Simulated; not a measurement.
# B2H2 (singlet): correlated methods under varied settings at distance B1–H3 = 1.898 Å

What do other methods and options give for B2H2 (singlet) at this geometry, and how long do they take?

Method: the settings change from run to run; program: unnamed code, Gaussian basis.

15 further runs of the same task are left out: 10 that didn't finish, 5 set aside as unsound or not needed.

### 1 What is computed

The geometry derives from a PBE0/def2-TZVP stationary point (not a proven minimum). One bond is set to the value named and the two fragments are kept rigid.

4 atoms, charge 0, spin multiplicity 1.

Atoms are counted from 1 here; the program's logs count them from 0.

Bond lengths: B1–B2 1.525 Å, B2–H4 1.176 Å. Angles: B1–B2–H4 180.0°.

### 2 MRCISD+Q(10,6)/6-31G

The input, in.yaml:

```yaml
crystal:
  periodic: [false, false, false]
  atoms:
    - {symbol: B, position_ang: [0.000000, 0.000000, 0.581953]}
    - {symbol: B, position_ang: [0.000000, 0.000000, -0.943086]}
    - {symbol: H, position_ang: [0.000000, 0.000000, 2.479953]}
    - {symbol: H, position_ang: [0.000000, 0.000000, -2.118820]}
basis:
  gaussian: {orbitals: 6-31G}
hamiltonian: {pseudopotentials: {relativity: scalar}}
correlation: {method: fic_mrcisd_q, electrons: all, active_space: {window: {electrons: 10, orbitals: 6}}}
```

Command:

```bash
$ dft run in.yaml --threads 1 --pin off --events-out ev --progress --plain --max-ram 2393MiB
```

The log of the run, cut to the lines that bear on the results:

```text
Functional definition: HF
  name "HF"
  cite "Fock, Z. Phys. 61, 126 (1930) doi:10.1007/BF01340294"
  parent pbe
[...]
316 factors; integrals over basis functions are off by at most 2.3e-4 eV
[...]
mean field -1367.64349185 eV, -50.2599713035 hartree, gradient 1.6e-6 eV, S^2 0.000000; 5 other end points of the search recorded, 0 dependent functions left out; unrestricted orbitals would lower it
reference -1367.64349185 eV, -50.2599713035 hartree; 6, 6 occupied and 16, 16 virtual orbitals, 316 factors
state -1368.65705736 eV, -50.2972191488 hartree
contracted CI cycle   1: correlation 0.00000000 eV, 0.0000000000 hartree, residual 1.17e1 eV
contracted CI cycle   2: correlation -2.54093562 eV, -0.0933776618 hartree, residual 3.07e0 eV
contracted CI cycle   3: correlation -2.73453992 eV, -0.1004924884 hartree, residual 1.17e0 eV
contracted CI cycle   4: correlation -2.76837359 eV, -0.1017358530 hartree, residual 4.77e-1 eV
contracted CI cycle   5: correlation -2.77361761 eV, -0.1019285673 hartree, residual 2.02e-1 eV
contracted CI cycle   6: correlation -2.77515915 eV, -0.1019852178 hartree, residual 1.48e-1 eV
contracted CI cycle   7: correlation -2.77641889 eV, -0.1020315124 hartree, residual 1.92e-1 eV
contracted CI cycle   8: correlation -2.77743569 eV, -0.1020688791 hartree, residual 1.11e-1 eV
contracted CI cycle   9: correlation -2.77767835 eV, -0.1020777965 hartree, residual 4.37e-2 eV
contracted CI cycle  10: correlation -2.77770794 eV, -0.1020788838 hartree, residual 1.40e-2 eV
[...]
contracted CI cycle  10: correlation -3.35371334 eV, -0.1232466921 hartree, residual 5.92e-4 eV
contracted CI cycle   1: correlation 0.00000000 eV, 0.0000000000 hartree, residual 1.25e1 eV
contracted CI cycle   2: correlation -3.05167008 eV, -0.1121468068 hartree, residual 3.16e0 eV
contracted CI cycle   3: correlation -3.31591704 eV, -0.1218577035 hartree, residual 1.36e0 eV
contracted CI cycle   4: correlation -3.35046448 eV, -0.1231272986 hartree, residual 4.04e-1 eV
contracted CI cycle   5: correlation -3.35331152 eV, -0.1232319252 hartree, residual 1.41e-1 eV
contracted CI cycle   6: correlation -3.35364978 eV, -0.1232443561 hartree, residual 5.54e-2 eV
contracted CI cycle   7: correlation -3.35370543 eV, -0.1232464012 hartree, residual 2.24e-2 eV
contracted CI cycle   8: correlation -3.35371256 eV, -0.1232466632 hartree, residual 7.60e-3 eV
contracted CI cycle   9: correlation -3.35371330 eV, -0.1232466904 hartree, residual 1.93e-3 eV
contracted CI cycle  10: correlation -3.35371334 eV, -0.1232466921 hartree, residual 5.92e-4 eV
state -1368.07352018 eV, -50.2757745531 hartree; corrected -1371.81881784 eV, -50.4134117034 hartree
state -1368.07352018 eV, -50.2757745531 hartree; corrected -1371.81881784 eV, -50.4134117034 hartree
the orbitals are reached from a further start. From the first start the search ends at -1368.65705736 eV, -50.2972191488 hartree
WARN: 4 active orbitals are nearly empty or full. The corrections depend on them more than the energy does, and are more stable in an active space without them
WARN: the results are in doubt because another end's mean lies 0.584 eV lower, and its corrected mean 0.126 eV higher
Total energy: -1371.81881784 eV, -50.4134117034 hartree
Relativity: scalar
In doubt: another end's mean lies 0.584 eV lower, and its corrected mean 0.126 eV higher
```

It took 1.4 s on 1 thread of Arm Neoverse V1, shared host.

From the report: 2 determinants; active occupations 2.00, 2.00, 2.00, 2.00, 1.00, 1.00. Mind the lines of doubt at the end of the log.

### 3 MRCISD+Q(4,5)/6-31G

in.yaml: that of step 2 with these lines changed.

```diff
@@ -9,3 +9,2 @@
   gaussian: {orbitals: 6-31G}
-hamiltonian: {pseudopotentials: {relativity: scalar}}
-correlation: {method: fic_mrcisd_q, electrons: all, active_space: {window: {electrons: 10, orbitals: 6}}}
+correlation: {method: fic_mrcisd_q, electrons: outside_noble_gas, active_space: {window: {electrons: 4, orbitals: 5}, states: [{multiplicity: 1, weights: [0.5, 1]}]}}
```

Launched as before.

The log of the run, cut to the lines that bear on the results:

```text
Functional definition: HF
  name "HF"
  cite "Fock, Z. Phys. 61, 126 (1930) doi:10.1007/BF01340294"
  parent pbe
[...]
483 factors; integrals over basis functions are off by at most 1.5e-7 eV
[...]
mean field -1367.29277287 eV, -50.2470826185 hartree, gradient 1.6e-6 eV, S^2 0.000000; 5 other end points of the search recorded, 0 dependent functions left out; unrestricted orbitals would lower it
reference -1367.29277287 eV, -50.2470826185 hartree; 6, 6 occupied and 16, 16 virtual orbitals, 483 factors
state -1369.18837682 eV, -50.3167447788 hartree
state -1368.78403834 eV, -50.3018856138 hartree
contracted CI cycle   1: correlation 0.00000000 eV, 0.0000000000 hartree, residual 9.76e0 eV
contracted CI cycle   2: correlation -1.94950095 eV, -0.0716428383 hartree, residual 1.75e0 eV
contracted CI cycle   3: correlation -2.02580533 eV, -0.0744469728 hartree, residual 5.90e-1 eV
[...]
contracted CI cycle   1: correlation 0.00000000 eV, 0.0000000000 hartree, residual 1.03e1 eV
contracted CI cycle   2: correlation -2.29257786 eV, -0.0842506824 hartree, residual 2.09e0 eV
contracted CI cycle   3: correlation -2.41034157 eV, -0.0885784188 hartree, residual 6.02e-1 eV
contracted CI cycle   4: correlation -2.41989267 eV, -0.0889294155 hartree, residual 1.87e-1 eV
contracted CI cycle   5: correlation -2.42074147 eV, -0.0889606082 hartree, residual 6.20e-2 eV
contracted CI cycle   6: correlation -2.42083274 eV, -0.0889639622 hartree, residual 2.12e-2 eV
contracted CI cycle   7: correlation -2.42084322 eV, -0.0889643475 hartree, residual 6.64e-3 eV
contracted CI cycle   8: correlation -2.42084438 eV, -0.0889643899 hartree, residual 1.99e-3 eV
contracted CI cycle   9: correlation -2.42084447 eV, -0.0889643935 hartree, residual 7.40e-4 eV
state -1368.78403834 eV, -50.3018856138 hartree; corrected -1371.38769986 eV, -50.3975684099 hartree
Total energy: -1371.37016483 eV, -50.3969240096 hartree
```

Run time: 0.99 s. Hardware: 1 thread of Arm Neoverse V1, shared host.

From the report: 28 determinants; active occupations (of the averaged states) 1.88, 1.21, 0.76, 0.12, 0.03.

### 4 BCCD(T) on UHF/6-31G

in.yaml: that of step 3 with these lines changed.

```diff
@@ -9,2 +9,3 @@
   gaussian: {orbitals: 6-31G}
-correlation: {method: fic_mrcisd_q, electrons: outside_noble_gas, active_space: {window: {electrons: 4, orbitals: 5}, states: [{multiplicity: 1, weights: [0.5, 1]}]}}
+magnetization: {spin_polarized: true, initial_magnetization: 0}
+correlation: {method: bccd_t, electrons: outside_noble_gas}
```

Same command.

The log of the run, cut to the lines that bear on the results:

```text
Functional definition: HF
  name "HF"
  cite "Fock, Z. Phys. 61, 126 (1930) doi:10.1007/BF01340294"
  parent pbe
[...]
316 factors; integrals over basis functions are off by at most 2.3e-4 eV
[...]
mean field -1368.23815963 eV, -50.2818249412 hartree, gradient 2.8e-6 eV, S^2 1.274989; 18 other end points of the search recorded, 0 dependent functions left out
determinant -1368.23815963 eV, -50.2818249412 hartree, with singles and doubles -1371.71788516 eV, -50.4097024959 hartree
determinant -1367.46378354 eV, -50.2533671447 hartree, with singles and doubles -1371.06867155 eV, -50.3858443356 hartree
determinant -1367.29276665 eV, -50.2470823899 hartree, with singles and doubles -1371.12140907 eV, -50.3877824037 hartree
determinant -1365.31511044 eV, -50.1744048647 hartree, with singles and doubles -1367.69485601 eV, -50.2618589015 hartree
determinant -1365.23181278 eV, -50.1713437325 hartree, with singles and doubles -1368.02027170 eV, -50.2738177075 hartree
2 core orbitals not correlated: weight in the atoms' cores, before any rotation towards them, 1.000 or more for the frozen orbitals, at most 0.000 for the correlated occupied ones
reference -1368.23815963 eV, -50.2818249412 hartree; 4, 4 occupied and 16, 16 virtual orbitals, 316 factors
second order -2.18412664 eV of doubles, -0.00000000 eV of singles
cycle   1  -3.56915166 eV  change   -8.9e-2 eV  update   3.7e-2
[...]
cycle  18  -3.57059096 eV  change    5.7e-6 eV  update   2.8e-6
perturbative correction -0.22355805 eV, -0.0082156069 hartree
WARN: the results are in doubt because among natural orbitals full CI differs from the method by +0.766 eV
Total energy: -1372.03230864 eV, -50.4212573456 hartree
In doubt: among natural orbitals full CI differs from the method by +0.766 eV
```

Run time: 1.4 s. Hardware: 1 thread of Arm Neoverse V1, shared host.

From the report: ⟨S²⟩ of the determinant 1.275 (pure singlet: 0.00); correlation -3.7941 eV; largest double amplitude 0.38. The determinant is far from a pure spin state, so its energy mixes those of several spin states (harmless only where they are near-degenerate, as at dissociation). Mind the lines of doubt at the end of the log.

### 5 CISD/6-31G

in.yaml: that of step 4 with these lines changed.

```diff
@@ -9,3 +9,4 @@
   gaussian: {orbitals: 6-31G}
-magnetization: {spin_polarized: true, initial_magnetization: 0}
-correlation: {method: bccd_t, electrons: outside_noble_gas}
+correlation: {active_space: {ras: {orbitals: [4, 0, 16], electrons: 8, max_holes: 2, max_particles: 2}, fixed_orbitals: true}}
+accuracy: high
+output: {forces: true}
```

Same command.

The log of the run, cut to the lines that bear on the results:

```text
Functional definition: HF
  name "HF"
  cite "Fock, Z. Phys. 61, 126 (1930) doi:10.1007/BF01340294"
  parent pbe
[...]
502 factors; integrals over basis functions are off by at most 3.1e-9 eV
[...]
mean field -1367.29277288 eV, -50.2470826190 hartree, gradient 1.2e-8 eV, S^2 0.000000; 5 other end points of the search recorded, 0 dependent functions left out
reference -1367.29277288 eV, -50.2470826190 hartree; 6, 6 occupied and 16, 16 virtual orbitals, 502 factors
state -1370.82615894 eV, -50.3769321617 hartree
[...]
Total energy: -1370.82615894 eV, -50.3769321617 hartree
Atom 0 at     0.000000     0.000000     0.581953 Å, force    -0.000000     0.000000     4.704650 eV/Å
Atom 1 at     0.000000     0.000000    -0.943086 Å, force     0.000000    -0.000000    -0.698119 eV/Å
Atom 2 at     0.000000     0.000000     2.479953 Å, force     0.000000    -0.000000    -3.827823 eV/Å
Atom 3 at     0.000000     0.000000    -2.118820 Å, force     0.000000     0.000000    -0.178707 eV/Å
Dipole moment:    -0.000000    -0.000000    -0.116718 e Å
```

Run time: 0.69 s. Hardware: 1 thread of Arm Neoverse V1, shared host.

From the report: 1,877 determinants.

[end of part 1 of 2]
